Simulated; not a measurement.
# BSiCl (triplet): correlated methods under varied settings at a displaced geometry (v2)

Aim: run BSiCl (triplet) at one geometry under a spread of methods and options, and see what each costs and gives.

Method: the settings change from run to run; program: unnamed code, Gaussian basis.

25 further runs of the same task are left out: 10 that didn't finish, 15 set aside as unsound or not needed. Runs told in other sessions of the task aren't counted.

### Step 1. The system

The geometry is a PBE0/def2-TZVP stationary point (not a proven minimum) with its atoms shifted at random (size 0.100 Å).

3 atoms, charge 0, spin multiplicity 3.

Atoms are counted from 1 here; the program's logs count them from 0.

Bond lengths: B1–Si2 1.877 Å, B1–Cl3 1.696 Å. Angles: Si2–B1–Cl3 172.0°.

As a file:

```xyz
3
charge 0, multiplicity 3
B     0.08438    0.00522    0.05869
Si   -0.08050    0.01360   -1.81065
Cl   -0.00388   -0.01883    1.75196
```

### Step 2. HF (UHF)/cc-pVDZ

in.yaml reads:

```yaml
crystal:
  periodic: [false, false, false]
  atoms:
    - {symbol: B, position_ang: [0.084376, 0.005225, 0.058694]}
    - {symbol: Si, position_ang: [-0.080498, 0.013599, -1.810651]}
    - {symbol: Cl, position_ang: [-0.003878, -0.018825, 1.751957]}
basis:
  gaussian: {orbitals: cc-pVDZ}
magnetization: {spin_polarized: true, initial_magnetization: 2}
hamiltonian: {xc: hf}
output: {forces: true, orbitals: {seedname: orbitals}}
```

On the command line:

```bash
> dft run in.yaml --threads 1 --pin off --events-out ev --progress --plain --max-ram 2393MiB
```

The log of the run:

```text
Functional definition: HF
  name "HF"
  cite "Fock, Z. Phys. 61, 126 (1930) doi:10.1007/BF01340294"
  parent pbe
  exchange = exact_x
  correlation = 0
512 factors; integrals over basis functions are off by at most 1.1e-3 eV
mean field evaluation 1: about -21035.3296 eV, gradient 7.8e0 eV
mean field evaluation 2: about -21035.3820 eV, gradient 7.9e0 eV
mean field evaluation 4: about -21036.2157 eV, gradient 1.6e0 eV
mean field evaluation 8: about -21036.2586 eV, gradient 2.3e-1 eV
mean field evaluation 16: about -21028.5633 eV, gradient 1.5e1 eV
mean field evaluation 32: about -21035.1169 eV, gradient 4.5e0 eV
mean field -21036.26111790 eV, -773.0683371929 hartree, gradient 5.4e-5 eV, S^2 2.026464; 0 other end points of the search recorded, 0 dependent functions left out
the calculation of the forces begins
reference -21036.26111790 eV, -773.0683371929 hartree; 19, 17 occupied and 31, 33 virtual orbitals, 512 factors
Total energy: -21036.26111790 eV, -773.0683371929 hartree
Atom 0 at     0.084376     0.005225     0.058694 Å, force    -0.214346    -0.010786    -0.384041 eV/Å
Atom 1 at    -0.080498     0.013599    -1.810651 Å, force     0.107853     0.009216    -0.164436 eV/Å
Atom 2 at    -0.003878    -0.018825     1.751957 Å, force     0.106492     0.001570     0.548477 eV/Å
Dipole moment:     0.020554    -0.001019     0.230681 e Å
```

It took 0.96 s on 1 thread of Arm Neoverse V1, shared host.

From the report: ⟨S²⟩ of the determinant 2.026 (pure triplet: 2.00).

### Step 3. CCSDT(Q)/B on UHF/STO-3G

Edit in.yaml of step 2 so:

```diff
@@ -7,5 +7,5 @@
 basis:
-  gaussian: {orbitals: cc-pVDZ}
+  gaussian: {orbitals: STO-3G}
 magnetization: {spin_polarized: true, initial_magnetization: 2}
-hamiltonian: {xc: hf}
-output: {forces: true, orbitals: {seedname: orbitals}}
+correlation: {method: ccsdt_q_b, electrons: valence}
+scf: {lower_state_search: full}
```

The command is unchanged.

The log of the run, shortened:

```text
Functional definition: HF
  name "HF"
  cite "Fock, Z. Phys. 61, 126 (1930) doi:10.1007/BF01340294"
  parent pbe
[...]
386 factors; integrals over basis functions are off by at most 3.2e-8 eV
[...]
mean field -20801.44482014 eV, -764.4389974144 hartree, gradient 1.2e-6 eV, S^2 2.020820; 14 other end points of the search recorded, 0 dependent functions left out
determinant -20801.44482014 eV, -764.4389974144 hartree, with singles and doubles -20804.01966530 eV, -764.5336212287 hartree
determinant -20799.00182940 eV, -764.3492191607 hartree, with singles and doubles -20800.68601295 eV, -764.4111117645 hartree
determinant -20798.93029236 eV, -764.3465902231 hartree, with singles and doubles -20800.61487109 eV, -764.4084973496 hartree
determinant -20798.40291248 eV, -764.3272093697 hartree, with singles and doubles -20801.98558619 eV, -764.4588702002 hartree
determinant -20798.39859306 eV, -764.3270506340 hartree, with singles and doubles -20802.02704332 eV, -764.4603937218 hartree
11 core orbitals not correlated: weight in the atoms' cores, before any rotation towards them, 1.000 or more for the frozen orbitals, at most 0.000 for the correlated occupied ones
reference -20801.44482014 eV, -764.4389974144 hartree; 8, 6 occupied and 4, 6 virtual orbitals, 386 factors
second order -1.91992180 eV of doubles, -0.00000000 eV of singles
cycle   1  -2.24879975 eV  change   -3.3e-1 eV  update   8.7e-2
[...]
cycle  20  -2.68817130 eV  change    4.8e-7 eV  update   1.5e-6
perturbative correction -0.00997141 eV, -0.0003664427 hartree
Total energy: -20804.14296285 eV, -764.5381523303 hartree
```

Wall time 5.5 s (1 thread of Arm Neoverse V1, shared host).

From the report: ⟨S²⟩ of the determinant 2.021 (pure triplet: 2.00); correlation -2.6981 eV; T1 0.038; largest double amplitude 0.18.

### Step 4. HF (ROHF)/cc-pVDZ

in.yaml reads:

```yaml
crystal:
  periodic: [false, false, false]
  atoms:
    - {symbol: B, position_ang: [0.084376, 0.005225, 0.058694]}
    - {symbol: Si, position_ang: [-0.080498, 0.013599, -1.810651]}
    - {symbol: Cl, position_ang: [-0.003878, -0.018825, 1.751957]}
basis:
  gaussian: {orbitals: cc-pVDZ}
magnetization: {spin_polarized: false, initial_magnetization: 2}
hamiltonian: {xc: hf}
output: {orbitals: {seedname: orbitals}}
```

Launched as before.

The log of the run:

```text
Functional definition: HF
  name "HF"
  cite "Fock, Z. Phys. 61, 126 (1930) doi:10.1007/BF01340294"
  parent pbe
  exchange = exact_x
  correlation = 0
512 factors; integrals over basis functions are off by at most 1.1e-3 eV
mean field evaluation 1: about -21035.3594 eV, gradient 1.0e1 eV
mean field evaluation 2: about -21035.4074 eV, gradient 1.1e1 eV
mean field evaluation 4: about -21036.1087 eV, gradient 2.1e0 eV
mean field evaluation 8: about -21036.1439 eV, gradient 2.5e-1 eV
mean field evaluation 16: about -20979.7516 eV, gradient 7.4e1 eV
mean field -21036.14507016 eV, -773.0640725172 hartree, gradient 2.9e-5 eV, S^2 2.000000; 0 other end points of the search recorded, 0 dependent functions left out
reference -21036.14507016 eV, -773.0640725172 hartree; 19, 17 occupied and 31, 33 virtual orbitals, 512 factors
Total energy: -21036.14507016 eV, -773.0640725172 hartree
```

Run time: 0.48 s. Hardware: 1 thread of Arm Neoverse V1, shared host.

### Step 5. CCSD(T) on UHF/6-31G

in.yaml reads:

```yaml
crystal:
  periodic: [false, false, false]
  atoms:
    - {symbol: B, position_ang: [0.084376, 0.005225, 0.058694]}
    - {symbol: Si, position_ang: [-0.080498, 0.013599, -1.810651]}
    - {symbol: Cl, position_ang: [-0.003878, -0.018825, 1.751957]}
basis:
  gaussian: {orbitals: 6-31G}
magnetization: {spin_polarized: true, initial_magnetization: 2}
correlation: {method: ccsd_t, electrons: valence, diis_vectors: 12}
scf: {lower_state_search: off}
output: {forces: true}
```

The command is unchanged.

The log of the run, shortened:

```text
Functional definition: HF
  name "HF"
  cite "Fock, Z. Phys. 61, 126 (1930) doi:10.1007/BF01340294"
  parent pbe
[...]
406 factors; integrals over basis functions are off by at most 1.5e-4 eV
[...]
mean field -21033.53122469 eV, -772.9680154677 hartree, gradient 1.6e-6 eV, S^2 2.016186; 0 other end points of the search recorded, 0 dependent functions left out
11 core orbitals not correlated: weight in the atoms' cores, before any rotation towards them, 1.000 or more for the frozen orbitals, at most 0.000 for the correlated occupied ones
reference -21033.53122469 eV, -772.9680154677 hartree; 8, 6 occupied and 16, 18 virtual orbitals, 406 factors
second order -3.20254978 eV of doubles, -0.00000000 eV of singles
cycle   1  -3.57099636 eV  change   -3.7e-1 eV  update   8.3e-2
[...]
cycle  16  -3.81644067 eV  change    1.0e-8 eV  update   5.9e-7
perturbative correction -0.14145799 eV, -0.0051984852 hartree
[...]
Total energy: -21037.48912335 eV, -773.1134655607 hartree
Atom 0 at     0.084376     0.005225     0.058694 Å, force     0.127882     0.015914    -0.665792 eV/Å
Atom 1 at    -0.080498     0.013599    -1.810651 Å, force    -0.072462     0.008854    -1.310016 eV/Å
Atom 2 at    -0.003878    -0.018825     1.751957 Å, force    -0.055420    -0.024767     1.975808 eV/Å
Dipole moment:     0.017722    -0.000334     0.147524 e Å
Checks for a lower state left out: starts, cluster_reference, orbital_swaps, neighbouring_geometries, increment
```

Wall time 1.6 s (1 thread of Arm Neoverse V1, shared host).

From the report: ⟨S²⟩ of the determinant 2.016 (pure triplet: 2.00); correlation -3.9579 eV; T1 0.019; largest double amplitude 0.10.

### Step 6. CCSD(T) on ROHF/6-31G*

in.yaml reads:

```yaml
crystal:
  periodic: [false, false, false]
  atoms:
    - {symbol: B, position_ang: [0.084376, 0.005225, 0.058694]}
    - {symbol: Si, position_ang: [-0.080498, 0.013599, -1.810651]}
    - {symbol: Cl, position_ang: [-0.003878, -0.018825, 1.751957]}
basis:
  gaussian: {orbitals: "6-31G*", fitting: {mean_field: def2-universal-jkfit}}
magnetization: {spin_polarized: false, initial_magnetization: 2}
hamiltonian: {pseudopotentials: {relativity: none}}
correlation: {method: ccsd_t, electrons: outside_noble_gas}
scf: {lower_state_search: full}
output: {forces: true}
```

Launched as before.

The log of the run, shortened:

```text
Functional definition: HF
  name "HF"
  cite "Fock, Z. Phys. 61, 126 (1930) doi:10.1007/BF01340294"
  parent pbe
[...]
331 factors; integrals over basis functions are off by at most 8.1e-2 eV
[...]
mean field -21034.95236509 eV, -773.0202414143 hartree, gradient 2.6e-6 eV, S^2 2.000000; 14 other end points of the search recorded, 0 dependent functions left out
[...]
determinant -21034.95236509 eV, -773.0202414143 hartree, with singles and doubles -21042.84265682 eV, -773.3102042870 hartree
determinant -21032.74796318 eV, -772.9392311381 hartree, with singles and doubles -21040.86288884 eV, -773.2374491556 hartree
determinant -21032.74229850 eV, -772.9390229652 hartree, with singles and doubles -21040.86118301 eV, -773.2373864675 hartree
determinant -21031.96214264 eV, -772.9103527662 hartree, with singles and doubles -21039.62753199 eV, -773.1920506288 hartree
determinant -21031.88258952 eV, -772.9074292428 hartree, with singles and doubles -21039.56488073 eV, -773.1897482377 hartree
11 core orbitals not correlated: weight in the atoms' cores, before any rotation towards them, 1.000 or more for the frozen orbitals, at most 0.000 for the correlated occupied ones
reference -21034.95236509 eV, -773.0202414143 hartree; 8, 6 occupied and 34, 36 virtual orbitals, 331 factors
second order -6.93463922 eV of doubles, -0.05479587 eV of singles
cycle   1  -7.89027323 eV  change    1.8e-5 eV  update   1.1e-3
[...]
cycle  10  -7.89051913 eV  change   -2.5e-7 eV  update   6.0e-7
perturbative correction -0.30466478 eV, -0.0111962241 hartree
[...]
Total energy: -21043.14754900 eV, -773.3214088682 hartree
Atom 0 at     0.084376     0.005225     0.058694 Å, force    -0.144151    -0.012755     0.261114 eV/Å
Atom 1 at    -0.080498     0.013599    -1.810651 Å, force     0.055206     0.007193    -0.317969 eV/Å
Atom 2 at    -0.003878    -0.018825     1.751957 Å, force     0.088944     0.005561     0.056855 eV/Å
Dipole moment:     0.013849    -0.001387     0.221541 e Å
```

Wall time 8.5 s (1 thread of Arm Neoverse V1, shared host).

From the report: correlation -8.1952 eV; T1 0.021; largest double amplitude 0.09.

### Step 7. CASSCF(4,6)/cc-pVDZ

in.yaml reads:

```yaml
crystal:
  periodic: [false, false, false]
  atoms:
    - {symbol: B, position_ang: [0.084376, 0.005225, 0.058694]}
    - {symbol: Si, position_ang: [-0.080498, 0.013599, -1.810651]}
    - {symbol: Cl, position_ang: [-0.003878, -0.018825, 1.751957]}
basis:
  gaussian: {orbitals: cc-pVDZ}
magnetization: {spin_polarized: false, initial_magnetization: 2}
correlation: {active_space: {window: {electrons: 4, orbitals: 6}}}
```

Same command.

The log of the run:

```text
Functional definition: HF
  name "HF"
  cite "Fock, Z. Phys. 61, 126 (1930) doi:10.1007/BF01340294"
  parent pbe
  exchange = exact_x
  correlation = 0
512 factors; integrals over basis functions are off by at most 1.1e-3 eV
mean field evaluation 1: about -21035.3594 eV, gradient 1.0e1 eV
mean field evaluation 2: about -21035.4074 eV, gradient 1.1e1 eV
mean field evaluation 4: about -21036.1087 eV, gradient 2.1e0 eV
mean field evaluation 8: about -21036.1439 eV, gradient 2.5e-1 eV
mean field evaluation 16: about -21036.1451 eV, gradient 2.4e-6 eV
mean field -21036.14507016 eV, -773.0640725172 hartree, gradient 2.4e-6 eV, S^2 2.000000; 0 other end points of the search recorded, 0 dependent functions left out
reference -21036.14507016 eV, -773.0640725172 hartree; 19, 17 occupied and 31, 33 virtual orbitals, 512 factors
state -21037.18515709 eV, -773.1022950067 hartree
the orbitals are reached from a further start. From the first start the search ends at -21037.10793718 eV, -773.0994572276 hartree
Total energy: -21037.18515709 eV, -773.1022950067 hartree
```

It took 1.5 s on 1 thread of Arm Neoverse V1, shared host.

From the report: 225 determinants; active occupations 1.92, 0.99, 0.99, 0.03, 0.03, 0.02.

### Step 8. MP2 on ROHF/cc-pVDZ

Edit in.yaml of step 7 so:

```diff
@@ -9,2 +9,4 @@
 magnetization: {spin_polarized: false, initial_magnetization: 2}
-correlation: {active_space: {window: {electrons: 4, orbitals: 6}}}
+correlation: {method: mp2, electrons: outside_noble_gas}
+accuracy: high
+output: {forces: true}
```

Launched as before.

The log of the run, shortened:

```text
Functional definition: HF
  name "HF"
  cite "Fock, Z. Phys. 61, 126 (1930) doi:10.1007/BF01340294"
  parent pbe
[...]
996 factors; integrals over basis functions are off by at most 3.7e-9 eV
[...]
mean field -21036.14510295 eV, -773.0640737220 hartree, gradient 1.9e-8 eV, S^2 2.000000; 0 other end points of the search recorded, 0 dependent functions left out
[...]
11 core orbitals not correlated: weight in the atoms' cores, before any rotation towards them, 1.000 or more for the frozen orbitals, at most 0.000 for the correlated occupied ones
reference -21036.14510295 eV, -773.0640737220 hartree; 8, 6 occupied and 31, 33 virtual orbitals, 996 factors
second order -7.19129846 eV of doubles, -0.05481042 eV of singles
[...]
Total energy: -21043.39121183 eV, -773.3303633118 hartree
Atom 0 at     0.084376     0.005225     0.058694 Å, force    -0.154345    -0.013392     0.254611 eV/Å
Atom 1 at    -0.080498     0.013599    -1.810651 Å, force     0.052233     0.010917    -0.688991 eV/Å
Atom 2 at    -0.003878    -0.018825     1.751957 Å, force     0.102112     0.002475     0.434380 eV/Å
Dipole moment:     0.012572    -0.002046     0.275386 e Å
```

Wall time 2.9 s (1 thread of Arm Neoverse V1, shared host).

### Step 9. CCSD(T) on UHF/cc-pVDZ

Edit in.yaml of step 8 so:

```diff
@@ -8,4 +8,4 @@
   gaussian: {orbitals: cc-pVDZ}
-magnetization: {spin_polarized: false, initial_magnetization: 2}
-correlation: {method: mp2, electrons: outside_noble_gas}
+magnetization: {spin_polarized: true, initial_magnetization: 2}
+correlation: {method: ccsd_t, electrons: outside_noble_gas}
 accuracy: high
```

Same command.

The log of the run, shortened:

```text
Functional definition: HF
  name "HF"
  cite "Fock, Z. Phys. 61, 126 (1930) doi:10.1007/BF01340294"
  parent pbe
[...]
996 factors; integrals over basis functions are off by at most 3.7e-9 eV
[...]
mean field -21036.26115058 eV, -773.0683383940 hartree, gradient 2.7e-8 eV, S^2 2.026464; 4 other end points of the search recorded, 0 dependent functions left out
11 core orbitals not correlated: weight in the atoms' cores, before any rotation towards them, 1.000 or more for the frozen orbitals, at most 0.000 for the correlated occupied ones
reference -21036.26115058 eV, -773.0683383940 hartree; 8, 6 occupied and 31, 33 virtual orbitals, 996 factors
second order -7.10612325 eV of doubles, -0.00000000 eV of singles
cycle   1  -7.73052584 eV  change   -6.2e-1 eV  update   8.4e-2
[...]
cycle  27  -8.04932955 eV  change   1.9e-10 eV  update   1.2e-9
perturbative correction -0.29321087 eV, -0.0107753006 hartree
[...]
Total energy: -21044.60369100 eV, -773.3749210996 hartree
Atom 0 at     0.084376     0.005225     0.058694 Å, force    -0.103914    -0.008486     0.121329 eV/Å
Atom 1 at    -0.080498     0.013599    -1.810651 Å, force     0.028683     0.010705    -0.823001 eV/Å
Atom 2 at    -0.003878    -0.018825     1.751957 Å, force     0.075231    -0.002219     0.701672 eV/Å
Dipole moment:     0.009194    -0.002102     0.258588 e Å
```

It took 17 s on 1 thread of Arm Neoverse V1, shared host.

From the report: ⟨S²⟩ of the determinant 2.026 (pure triplet: 2.00); correlation -8.3425 eV; T1 0.019; largest double amplitude 0.08.

### Step 10. CCSD(T) on ROHF/def2-mTZVP

in.yaml reads:

```yaml
crystal:
  periodic: [false, false, false]
  atoms:
    - {symbol: B, position_ang: [0.084376, 0.005225, 0.058694]}
    - {symbol: Si, position_ang: [-0.080498, 0.013599, -1.810651]}
    - {symbol: Cl, position_ang: [-0.003878, -0.018825, 1.751957]}
basis:
  gaussian: {orbitals: def2-mTZVP}
magnetization: {spin_polarized: false, initial_magnetization: 2}
correlation: {method: ccsd_t, electrons: outside_noble_gas, diis_vectors: 1}
accuracy: high
output: {forces: true}
```

Same command.

The log of the run, shortened:

```text
Functional definition: HF
  name "HF"
  cite "Fock, Z. Phys. 61, 126 (1930) doi:10.1007/BF01340294"
  parent pbe
[...]
1040 factors; integrals over basis functions are off by at most 3.6e-9 eV
[...]
mean field -21036.19861957 eV, -773.0660404216 hartree, gradient 1.5e-8 eV, S^2 2.000000; 5 other end points of the search recorded, 0 dependent functions left out
determinant -21036.19861957 eV, -773.0660404216 hartree, with singles and doubles -21044.28166057 eV, -773.3630866994 hartree
determinant -21034.00027664 eV, -772.9852528092 hartree, with singles and doubles -21042.29829411 eV, -773.2901993263 hartree
determinant -21033.25716875 eV, -772.9579440976 hartree, with singles and doubles -21041.11538257 eV, -773.2467281293 hartree
determinant -21033.17049210 eV, -772.9547587895 hartree, with singles and doubles -21041.04481976 eV, -773.2441349939 hartree
11 core orbitals not correlated: weight in the atoms' cores, before any rotation towards them, 1.000 or more for the frozen orbitals, at most 0.000 for the correlated occupied ones
reference -21036.19861957 eV, -773.0660404216 hartree; 8, 6 occupied and 44, 46 virtual orbitals, 1040 factors
second order -7.19383040 eV of doubles, -0.05542272 eV of singles
cycle   1  -8.08297599 eV  change    6.5e-5 eV  update   1.0e-3
[...]
cycle  46  -8.08318653 eV  change   4.5e-10 eV  update  7.2e-10
perturbative correction -0.30832070 eV, -0.0113305769 hartree
[...]
Total energy: -21044.59012680 eV, -773.3744226243 hartree
Atom 0 at     0.084376     0.005225     0.058694 Å, force    -0.135236    -0.008805    -0.053444 eV/Å
Atom 1 at    -0.080498     0.013599    -1.810651 Å, force     0.061545     0.006262    -0.188537 eV/Å
Atom 2 at    -0.003878    -0.018825     1.751957 Å, force     0.073691     0.002544     0.241981 eV/Å
Dipole moment:     0.000147    -0.001856     0.176222 e Å
```

Wall time 35 s (1 thread of Arm Neoverse V1, shared host); peak memory 0.4 GiB.

From the report: correlation -8.3915 eV; T1 0.021; largest double amplitude 0.08.

### Step 11. All runs side by side

Where basis and cores are those of an earlier UCCSDT(Q)/cc-pVDZ run (-21044.6688 eV), and the records show the same count of frozen orbitals and kind of state, the miss against it is given; a blank cell means that this couldn't be shown.

| level | correlated | functions | energy (eV) | from UCCSDT(Q) (meV) | time |
| --- | --- | --- | --- | --- | --- |
| HF (UHF)/cc-pVDZ |  | 50 | -21036.2611 | 8407.7 | 0.96 s |
| CCSDT(Q)/B on UHF/STO-3G | valence | 23 | -20804.1430 |  | 5.5 s |
| HF (ROHF)/cc-pVDZ |  | 50 | -21036.1451 | 8523.7 | 0.48 s |
| CCSD(T) on UHF/6-31G | valence | 35 | -21037.4891 |  | 1.6 s |
| CCSD(T) on ROHF/6-31G* | outside noble gas | 53 | -21043.1475 |  | 8.5 s |
| CASSCF(4,6)/cc-pVDZ |  | 50 | -21037.1852 | 7483.6 | 1.5 s |
| MP2 on ROHF/cc-pVDZ | outside noble gas | 50 | -21043.3912 | 1277.6 | 2.9 s |
| CCSD(T) on UHF/cc-pVDZ | outside noble gas | 50 | -21044.6037 | 65.1 | 17 s |
| CCSD(T) on ROHF/def2-mTZVP | outside noble gas | 63 | -21044.5901 |  | 35 s |

### Step 12. Outcome

| quantity | value |
| --- | --- |
| runs | 9 |
| quickest | HF (ROHF)/cc-pVDZ, 0.48 s |
| slowest | CCSD(T) on ROHF/def2-mTZVP, 35 s |

**Reading.** Total energies in different bases, with other cores or another treatment of relativity can't be set against each other. CCSD(T) on ROHF/def2-mTZVP took 73 times as long as HF (ROHF)/cc-pVDZ; the jobs differ in more than the method. Among the correlated runs with a miss given, it spans +65 to +1278 meV. Hartree-Fock, CASSCF and CASCI lack dynamic correlation by design.
